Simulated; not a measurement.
# BH₃+ (doublet): one geometry, many settings at distance B1–H2 = 1.276 Å

Aim: run BH₃+ (doublet) at one geometry under a spread of methods and options, and see what each costs and gives.

Method: the settings change from run to run; program: unnamed code, Gaussian basis.

8 further runs of the same task are left out: 5 that didn't finish, 3 set aside as unsound or not needed.

## 1. What is computed

The geometry derives from a PBE0/def2-TZVP stationary point (not a proven minimum). One bond is set to the value named and the two fragments are kept rigid.

4 atoms, charge 1, spin multiplicity 2.

Atoms are counted from 1 here; the program's logs count them from 0.

Bond lengths: B1–H2 1.276 Å, B1–H3 1.174 Å, B1–H4 1.276 Å. Angles: H2–B1–H3 145.8°, H2–B1–H4 68.5°, H3–B1–H4 145.8°.

## 2. NEVPT2(5,4)/def2-SVP

File in.yaml:

```yaml
crystal:
  periodic: [false, false, false]
  atoms:
    - {symbol: B, position_ang: [0.000000, 0.000000, 0.068140]}
    - {symbol: H, position_ang: [0.000000, 0.717784, -0.986606]}
    - {symbol: H, position_ang: [0.000000, 0.000000, 1.242354]}
    - {symbol: H, position_ang: [0.000000, -0.717784, -0.986606]}
basis:
  gaussian: {orbitals: def2-SVP}
total_charge: 1
magnetization: {spin_polarized: false, initial_magnetization: 1}
correlation: {method: sc_nevpt2, electrons: all, active_space: {window: {electrons: 5, orbitals: 4}}}
```

Started as:

```sh
$ dft run in.yaml --threads 1 --pin off --events-out ev --progress --plain --max-ram 2393MiB
```

Standard output:

```text
Functional definition: HF
  name "HF"
  cite "Fock, Z. Phys. 61, 126 (1930) doi:10.1007/BF01340294"
  parent pbe
  exchange = exact_x
  correlation = 0
301 factors; integrals over basis functions are off by at most 1.4e-3 eV
mean field evaluation 1: about -705.8219 eV, gradient 8.8e0 eV
mean field evaluation 2: about -705.8222 eV, gradient 8.8e0 eV
mean field evaluation 4: about -706.2212 eV, gradient 2.6e-1 eV
mean field evaluation 8: about -706.2217 eV, gradient 1.5e-5 eV
mean field -706.22165227 eV, -25.9531670267 hartree, gradient 1.1e-6 eV, S^2 0.750000; 0 other end points of the search recorded, 0 dependent functions left out
reference -706.22165227 eV, -25.9531670267 hartree; 4, 3 occupied and 25, 26 virtual orbitals, 301 factors
state -706.59685766 eV, -25.9669555705 hartree
state -706.59685766 eV, -25.9669555705 hartree; corrected -708.16104771 eV, -26.0244384945 hartree
Total energy: -708.16104771 eV, -26.0244384945 hartree
```

Wall time 0.3 s (1 thread of AMD EPYC 7R43, shared host).

From the report: 12 determinants; active occupations 2.00, 1.98, 1.00, 0.02.

## 3. BCCD(T) on ROHF/aug-cc-pVDZ

Edit in.yaml of step 2 so:

```diff
@@ -8,5 +8,6 @@
 basis:
-  gaussian: {orbitals: def2-SVP}
+  gaussian: {orbitals: aug-cc-pVDZ, point_charges: [{charge: 1.00, position_ang: [3.847, -0.141, -0.834]}]}
 total_charge: 1
 magnetization: {spin_polarized: false, initial_magnetization: 1}
-correlation: {method: sc_nevpt2, electrons: all, active_space: {window: {electrons: 5, orbitals: 4}}}
+correlation: {method: bccd_t, electrons: valence}
+scf: {lower_state_search: off}
```

Same command.

Standard output, shortened:

```text
Functional definition: HF
  name "HF"
  cite "Fock, Z. Phys. 61, 126 (1930) doi:10.1007/BF01340294"
  parent pbe
[...]
480 factors; integrals over basis functions are off by at most 1.4e-3 eV
[...]
mean field -703.24465220 eV, -25.8437642920 hartree, gradient 8.0e-7 eV, S^2 0.750000; 0 other end points of the search recorded, 0 dependent functions left out
1 core orbitals not correlated: weight in the atoms' cores, before any rotation towards them, 1.000 or more for the frozen orbitals, at most 0.000 for the correlated occupied ones
reference -703.24465220 eV, -25.8437642920 hartree; 3, 2 occupied and 46, 47 virtual orbitals, 480 factors
second order -1.96395206 eV of doubles, -0.07329812 eV of singles
cycle   1  -2.45714894 eV  change   -4.2e-1 eV  update   4.4e-2
[...]
cycle  10  -2.60738641 eV  change   -2.7e-6 eV  update   2.8e-6
perturbative correction -0.03885443 eV, -0.0014278739 hartree
Total energy: -705.89089304 eV, -25.9410118492 hartree
Checks for a lower state left out: stability, starts, cluster_reference, orbital_swaps, neighbouring_geometries, increment
```

It took 0.87 s on 1 thread of AMD EPYC 7R43, shared host.

From the report: correlation -2.6462 eV; largest double amplitude 0.04.

## 4. MP2 on ROHF/STO-3G

File in.yaml:

```yaml
crystal:
  periodic: [false, false, false]
  atoms:
    - {symbol: B, position_ang: [0.000000, 0.000000, 0.068140]}
    - {symbol: H, position_ang: [0.000000, 0.717784, -0.986606]}
    - {symbol: H, position_ang: [0.000000, 0.000000, 1.242354]}
    - {symbol: H, position_ang: [0.000000, -0.717784, -0.986606]}
basis:
  gaussian: {orbitals: STO-3G}
total_charge: 1
magnetization: {spin_polarized: false, initial_magnetization: 1}
correlation: {method: mp2, electrons: outside_noble_gas}
scf: {lower_state_search: full}
output: {forces: true}
```

The command is unchanged.

Standard output, shortened:

```text
Functional definition: HF
  name "HF"
  cite "Fock, Z. Phys. 61, 126 (1930) doi:10.1007/BF01340294"
  parent pbe
[...]
98 factors; integrals over basis functions are off by at most 1.1e-5 eV
[...]
mean field -698.18005976 eV, -25.6576439527 hartree, gradient 1.9e-6 eV, S^2 0.750000; 3 other end points of the search recorded, 0 dependent functions left out
1 core orbitals not correlated: weight in the atoms' cores, before any rotation towards them, 1.000 or more for the frozen orbitals, at most 0.000 for the correlated occupied ones
reference -698.18005976 eV, -25.6576439527 hartree; 3, 2 occupied and 4, 5 virtual orbitals, 98 factors
second order -0.85684203 eV of doubles, -0.02331589 eV of singles
[...]
Total energy: -699.06021768 eV, -25.6899891598 hartree
Atom 0 at     0.000000     0.000000     0.068140 Å, force     0.000000     0.000000    -0.704268 eV/Å
Atom 1 at     0.000000     0.717784    -0.986606 Å, force    -0.000000     0.857977     0.179648 eV/Å
Atom 2 at     0.000000     0.000000     1.242354 Å, force    -0.000000    -0.000000     0.344972 eV/Å
Atom 3 at     0.000000    -0.717784    -0.986606 Å, force     0.000000    -0.857977     0.179648 eV/Å
Dipole moment:     0.000000    -0.000000    -0.262660 e Å
```

Wall time 0.09 s (1 thread of AMD EPYC 7R43, shared host).

## 5. CCSD on UHF/6-31G*

File in.yaml:

```yaml
crystal:
  periodic: [false, false, false]
  atoms:
    - {symbol: B, position_ang: [0.000000, 0.000000, 0.068140]}
    - {symbol: H, position_ang: [0.000000, 0.717784, -0.986606]}
    - {symbol: H, position_ang: [0.000000, 0.000000, 1.242354]}
    - {symbol: H, position_ang: [0.000000, -0.717784, -0.986606]}
basis:
  gaussian: {orbitals: "6-31G*"}
total_charge: 1
magnetization: {spin_polarized: true, initial_magnetization: 1}
correlation: {method: ccsd, electrons: valence}
```

The command is unchanged.

Standard output, shortened:

```text
Functional definition: HF
  name "HF"
  cite "Fock, Z. Phys. 61, 126 (1930) doi:10.1007/BF01340294"
  parent pbe
[...]
235 factors; integrals over basis functions are off by at most 7.1e-4 eV
[...]
mean field -706.71655169 eV, -25.9713542449 hartree, gradient 2.7e-6 eV, S^2 0.757002; 0 other end points of the search recorded, 0 dependent functions left out
1 core orbitals not correlated: weight in the atoms' cores, before any rotation towards them, 1.000 or more for the frozen orbitals, at most 0.000 for the correlated occupied ones
reference -706.71655169 eV, -25.9713542449 hartree; 3, 2 occupied and 17, 18 virtual orbitals, 235 factors
second order -1.58201306 eV of doubles, -0.00000000 eV of singles
cycle   1  -1.92358581 eV  change   -3.4e-1 eV  update   4.2e-2
[...]
cycle   9  -2.07379374 eV  change   -5.4e-6 eV  update   1.8e-6
Total energy: -708.79034543 eV, -26.0475647592 hartree
```

It took 0.24 s on 1 thread of AMD EPYC 7R43, shared host.

From the report: ⟨S²⟩ of the determinant 0.757 (pure doublet: 0.75); correlation -2.0738 eV; T1 0.011; largest double amplitude 0.05.

## 6. MRCISD+Q(relaxed)(3,8)/def2-mTZVP

Edit in.yaml of step 5 so:

```diff
@@ -8,5 +8,5 @@
 basis:
-  gaussian: {orbitals: "6-31G*"}
+  gaussian: {orbitals: def2-mTZVP}
 total_charge: 1
-magnetization: {spin_polarized: true, initial_magnetization: 1}
-correlation: {method: ccsd, electrons: valence}
+magnetization: {spin_polarized: false, initial_magnetization: 1}
+correlation: {method: fic_mrcisd_q_relaxed, electrons: outside_noble_gas, active_space: {window: {electrons: 3, orbitals: 8}}}
```

Same command.

Standard output, shortened:

```text
Functional definition: HF
  name "HF"
  cite "Fock, Z. Phys. 61, 126 (1930) doi:10.1007/BF01340294"
  parent pbe
[...]
284 factors; integrals over basis functions are off by at most 1.1e-3 eV
[...]
mean field -706.76009877 eV, -25.9729545706 hartree, gradient 1.8e-6 eV, S^2 0.750000; 0 other end points of the search recorded, 0 dependent functions left out
reference -706.76009877 eV, -25.9729545706 hartree; 4, 3 occupied and 24, 25 virtual orbitals, 284 factors
state -707.61672933 eV, -26.0044351630 hartree
contracted CI cycle   1: correlation 0.00000000 eV, 0.0000000000 hartree, residual 9.01e0 eV
contracted CI cycle   2: correlation -1.16574820 eV, -0.0428404562 hartree, residual 2.62e0 eV
contracted CI cycle   3: correlation -1.28122266 eV, -0.0470840644 hartree, residual 1.08e0 eV
contracted CI cycle   4: correlation -1.29906147 eV, -0.0477396285 hartree, residual 4.52e-1 eV
contracted CI cycle   5: correlation -1.30221726 eV, -0.0478556016 hartree, residual 2.05e-1 eV
contracted CI cycle   6: correlation -1.30281737 eV, -0.0478776551 hartree, residual 7.96e-2 eV
contracted CI cycle   7: correlation -1.30291741 eV, -0.0478813318 hartree, residual 3.66e-2 eV
contracted CI cycle   8: correlation -1.30293832 eV, -0.0478821002 hartree, residual 1.71e-2 eV
contracted CI cycle   9: correlation -1.30294270 eV, -0.0478822612 hartree, residual 7.42e-3 eV
contracted CI cycle  10: correlation -1.30294352 eV, -0.0478822912 hartree, residual 3.16e-3 eV
contracted CI cycle  11: correlation -1.30294366 eV, -0.0478822965 hartree, residual 1.26e-3 eV
contracted CI cycle  12: correlation -1.30294369 eV, -0.0478822974 hartree, residual 4.55e-4 eV
state -707.61672933 eV, -26.0044351630 hartree; corrected -708.95693483 eV, -26.0536868066 hartree
Total energy: -708.95693483 eV, -26.0536868066 hartree
```

It took 1.9 s on 1 thread of AMD EPYC 7R43, shared host.

From the report: 78 determinants; active occupations 1.97, 1.00, 0.02, 0.01, 0.00, 0.00, 0.00, 0.00.

## 7. CASCI(5,6)/6-31G*

Edit in.yaml of step 6 so:

```diff
@@ -8,5 +8,5 @@
 basis:
-  gaussian: {orbitals: def2-mTZVP}
+  gaussian: {orbitals: "6-31G*"}
 total_charge: 1
 magnetization: {spin_polarized: false, initial_magnetization: 1}
-correlation: {method: fic_mrcisd_q_relaxed, electrons: outside_noble_gas, active_space: {window: {electrons: 3, orbitals: 8}}}
+correlation: {active_space: {window: {electrons: 5, orbitals: 6}, fixed_orbitals: true, states: [{multiplicity: 2, weights: [0.5, 1]}, {multiplicity: 4, weights: [1]}]}}
```

Same command.

Standard output:

```text
Functional definition: HF
  name "HF"
  cite "Fock, Z. Phys. 61, 126 (1930) doi:10.1007/BF01340294"
  parent pbe
  exchange = exact_x
  correlation = 0
384 factors; integrals over basis functions are off by at most 2.2e-7 eV
mean field evaluation 1: about -706.2609 eV, gradient 8.7e0 eV
mean field evaluation 2: about -706.2618 eV, gradient 8.7e0 eV
mean field evaluation 4: about -706.6335 eV, gradient 2.6e-1 eV
mean field evaluation 8: about -706.6340 eV, gradient 4.2e-4 eV
mean field -706.63396336 eV, -25.9683191798 hartree, gradient 9.6e-7 eV, S^2 0.750000; 0 other end points of the search recorded, 0 dependent functions left out
reference -706.63396336 eV, -25.9683191798 hartree; 4, 3 occupied and 17, 18 virtual orbitals, 384 factors
state -707.02087732 eV, -25.9825380054 hartree
state -702.17605371 eV, -25.8044940219 hartree
state -700.15538175 eV, -25.7302356969 hartree
Total energy: -702.33674965 eV, -25.8103994886 hartree
```

Wall time 0.12 s (1 thread of AMD EPYC 7R43, shared host).

From the report: 74 determinants; active occupations (of the averaged states) 1.96, 1.59, 0.80, 0.63, 0.01, 0.01.

## 8. CASCI(5,5)/6-31G

File in.yaml:

```yaml
crystal:
  periodic: [false, false, false]
  atoms:
    - {symbol: B, position_ang: [0.000000, 0.000000, 0.068140]}
    - {symbol: H, position_ang: [0.000000, 0.717784, -0.986606]}
    - {symbol: H, position_ang: [0.000000, 0.000000, 1.242354]}
    - {symbol: H, position_ang: [0.000000, -0.717784, -0.986606]}
basis:
  gaussian: {orbitals: 6-31G}
total_charge: 1
magnetization: {spin_polarized: false, initial_magnetization: 1}
hamiltonian: {pseudopotentials: {relativity: none}}
correlation: {active_space: {window: {electrons: 5, orbitals: 5}, fixed_orbitals: true, states: [{multiplicity: 2, weights: [1, 1, 1, 0.5]}, {multiplicity: 4, weights: [1]}]}}
output: {forces: true}
```

The command is unchanged.

Standard output, shortened:

```text
Functional definition: HF
  name "HF"
  cite "Fock, Z. Phys. 61, 126 (1930) doi:10.1007/BF01340294"
  parent pbe
[...]
334 factors; integrals over basis functions are off by at most 1.3e-7 eV
[...]
mean field -706.17883930 eV, -25.9515936790 hartree, gradient 1.5e-6 eV, S^2 0.750000; 0 other end points of the search recorded, 0 dependent functions left out
reference -706.17883930 eV, -25.9515936790 hartree; 4, 3 occupied and 11, 12 virtual orbitals, 334 factors
state -706.37290927 eV, -25.9587256189 hartree
state -701.57307700 eV, -25.7823350364 hartree
state -701.04159968 eV, -25.7628036052 hartree
state -698.32798851 eV, -25.6630802340 hartree
state -699.54300300 eV, -25.7077311930 hartree
[...]
Total energy: -701.70990738 eV, -25.7873634601 hartree
Atom 0 at     0.000000     0.000000     0.068140 Å, force    -0.000000    -0.000000    -2.931723 eV/Å
Atom 1 at     0.000000     0.717784    -0.986606 Å, force     0.000000     0.981508     0.214144 eV/Å
Atom 2 at     0.000000     0.000000     1.242354 Å, force     0.000000     0.000000     2.503436 eV/Å
Atom 3 at     0.000000    -0.717784    -0.986606 Å, force    -0.000000    -0.981508     0.214144 eV/Å
Dipole moment:     0.000000    -0.000000    -0.101386 e Å
```

Wall time 0.15 s (1 thread of AMD EPYC 7R43, shared host).

From the report: 24 determinants; active occupations (of the averaged states) 1.97, 1.45, 1.01, 0.56, 0.01.

## 9. CCSDT on ROHF/def2-mTZVP

File in.yaml:

```yaml
crystal:
  periodic: [false, false, false]
  atoms:
    - {symbol: B, position_ang: [0.000000, 0.000000, 0.068140]}
    - {symbol: H, position_ang: [0.000000, 0.717784, -0.986606]}
    - {symbol: H, position_ang: [0.000000, 0.000000, 1.242354]}
    - {symbol: H, position_ang: [0.000000, -0.717784, -0.986606]}
basis:
  gaussian: {orbitals: def2-mTZVP}
total_charge: 1
magnetization: {spin_polarized: false, initial_magnetization: 1}
correlation: {method: ccsdt, electrons: valence}
output: {forces: true}
```

Same command.

Standard output, shortened:

```text
Functional definition: HF
  name "HF"
  cite "Fock, Z. Phys. 61, 126 (1930) doi:10.1007/BF01340294"
  parent pbe
[...]
485 factors; integrals over basis functions are off by at most 2.3e-7 eV
[...]
mean field -706.76010669 eV, -25.9729548615 hartree, gradient 1.7e-6 eV, S^2 0.750000; 0 other end points of the search recorded, 0 dependent functions left out
1 core orbitals not correlated: weight in the atoms' cores, before any rotation towards them, 1.000 or more for the frozen orbitals, at most 0.000 for the correlated occupied ones
reference -706.76010669 eV, -25.9729548615 hartree; 3, 2 occupied and 24, 25 virtual orbitals, 485 factors
second order -1.60749164 eV of doubles, -0.04817971 eV of singles
cycle   1  -1.98933989 eV  change   -3.3e-1 eV  update   4.5e-2
[...]
cycle  12  -2.18238124 eV  change    2.4e-7 eV  update   2.4e-7
[...]
Total energy: -708.94248793 eV, -26.0531558929 hartree
Atom 0 at     0.000000     0.000000     0.068140 Å, force     0.000000     0.000000    -0.323359 eV/Å
Atom 1 at     0.000000     0.717784    -0.986606 Å, force     0.000000     0.234544     0.234240 eV/Å
Atom 2 at     0.000000     0.000000     1.242354 Å, force    -0.000000    -0.000000    -0.145120 eV/Å
Atom 3 at     0.000000    -0.717784    -0.986606 Å, force    -0.000000    -0.234544     0.234240 eV/Å
Dipole moment:     0.000000    -0.000000    -0.229024 e Å
```

Wall time 3.4 s (1 thread of AMD EPYC 7R43, shared host).

From the report: correlation -2.1824 eV; T1 0.016; largest double amplitude 0.04.

## 10. CCSD(T) on UHF/aug-cc-pVDZ

Edit in.yaml of step 9 so:

```diff
@@ -8,6 +8,7 @@
 basis:
-  gaussian: {orbitals: def2-mTZVP}
+  gaussian: {orbitals: aug-cc-pVDZ}
 total_charge: 1
-magnetization: {spin_polarized: false, initial_magnetization: 1}
-correlation: {method: ccsdt, electrons: valence}
+magnetization: {spin_polarized: true, initial_magnetization: 1}
+correlation: {method: ccsd_t, electrons: valence}
+scf: {lower_state_search: off}
 output: {forces: true}
```

The command is unchanged.

Standard output, shortened:

```text
Functional definition: HF
  name "HF"
  cite "Fock, Z. Phys. 61, 126 (1930) doi:10.1007/BF01340294"
  parent pbe
[...]
480 factors; integrals over basis functions are off by at most 1.4e-3 eV
[...]
mean field -706.97640661 eV, -25.9809037371 hartree, gradient 2.8e-6 eV, S^2 0.759941; 0 other end points of the search recorded, 0 dependent functions left out
1 core orbitals not correlated: weight in the atoms' cores, before any rotation towards them, 1.000 or more for the frozen orbitals, at most 0.000 for the correlated occupied ones
reference -706.97640661 eV, -25.9809037371 hartree; 3, 2 occupied and 46, 47 virtual orbitals, 480 factors
second order -1.91087192 eV of doubles, -0.00000000 eV of singles
cycle   1  -2.32013497 eV  change   -4.1e-1 eV  update   4.5e-2
[...]
cycle  10  -2.48850240 eV  change   -2.0e-6 eV  update   9.0e-7
perturbative correction -0.03729131 eV, -0.0013704302 hartree
[...]
Total energy: -709.50220031 eV, -26.0737249437 hartree
Atom 0 at     0.000000     0.000000     0.068140 Å, force     0.000000     0.000000    -0.018790 eV/Å
Atom 1 at     0.000000     0.717784    -0.986606 Å, force     0.000000     0.114715    -0.144697 eV/Å
Atom 2 at     0.000000     0.000000     1.242354 Å, force    -0.000000    -0.000000     0.308183 eV/Å
Atom 3 at     0.000000    -0.717784    -0.986606 Å, force    -0.000000    -0.114715    -0.144697 eV/Å
Dipole moment:    -0.000000    -0.000000    -0.226607 e Å
Checks for a lower state left out: starts, cluster_reference, orbital_swaps, neighbouring_geometries, increment
```

Wall time 2.3 s (1 thread of AMD EPYC 7R43, shared host).

From the report: ⟨S²⟩ of the determinant 0.760 (pure doublet: 0.75); correlation -2.5258 eV; T1 0.010; largest double amplitude 0.04.

## 11. The runs in one table

```csv
level,correlated,functions,energy (eV),time
"NEVPT2(5,4)/def2-SVP",all,29,-708.1610,0.3 s
BCCD(T) on ROHF/aug-cc-pVDZ (beside a point charge),valence,50,-705.8909,0.87 s
MP2 on ROHF/STO-3G,outside noble gas,8,-699.0602,0.09 s
CCSD on UHF/6-31G*,valence,21,-708.7903,0.24 s
"MRCISD+Q(relaxed)(3,8)/def2-mTZVP",outside noble gas,28,-708.9569,1.9 s
"CASCI(5,6)/6-31G* (mean of several states)",,21,-702.3367,0.12 s
"CASCI(5,5)/6-31G (mean of several states)",,15,-701.7099,0.15 s
CCSDT on ROHF/def2-mTZVP,valence,28,-708.9425,3.4 s
CCSD(T) on UHF/aug-cc-pVDZ,valence,50,-709.5022,2.3 s
```

## 12. Results

| quantity | value |
| --- | --- |
| runs | 9 |
| quickest | MP2 on ROHF/STO-3G, 0.09 s |
| slowest | CCSDT on ROHF/def2-mTZVP, 3.4 s |

In words: Total energies in different bases, with other cores or another treatment of relativity can't be set against each other. CCSDT on ROHF/def2-mTZVP took 38 times as long as MP2 on ROHF/STO-3G; the jobs differ in more than the method.
